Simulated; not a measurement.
**Se: computed property card**

Se:
```
CELL_PARAMETERS angstrom
      4.50572     0.00000     0.00000
     -2.25286     3.90207     0.00000
      0.00000     0.00000     4.99131
ATOMIC_POSITIONS crystal
  Se 0.21709 0.00000 0.83333
  Se 0.00000 0.21709 0.16667
  Se 0.78291 0.78291 0.50000
```

Space group P3_121 (No. 152), trigonal Se type; conventional cell a = b = 4.5057 Å, c = 4.9913 Å, α = β = 90.00°, γ = 120.00°.

Method: plane-wave PAW r²SCAN. Geometry: relaxed at this level of theory. Other levels are named where they apply.

**Cell and energy**

```yaml
volume_per_atom: 29.25 Å³
density: 4.48 g/cm³
```

**Electronic structure**

```yaml
band_gap: 1.33 eV (indirect)
valence_band_maximum: at L
conduction_band_minimum: at H (2 equivalent valleys)
smallest_direct_gap_on_the_standard_path: 1.54 eV
```

Measured values beside these (the calculation is for a static lattice, so differences also hold thermal and zero-point effects unless the basis says static lattice):

| quantity | measured | r²SCAN | basis and source |
|---|---|---|---|
| gap (eV) | 1.95 | 1.33 (no spin–orbit coupling) | optical gap; temperature not stated; as given in Hadeel Moustafa, Jiban Kangsabanik, Fabian Bertoldo et al., Physical Review Materials (2024), arXiv:2306.05092 |

The r²SCAN relaxation kept the symmetry of its start. A crystal of weakly bound chains computed without a dispersion correction: the cell and the soft elastic constants depend strongly on that. Scalar-relativistic: spin–orbit coupling is off unless named, which matters more the heavier the elements.

Potentials: the later of the program's two PAW sets.
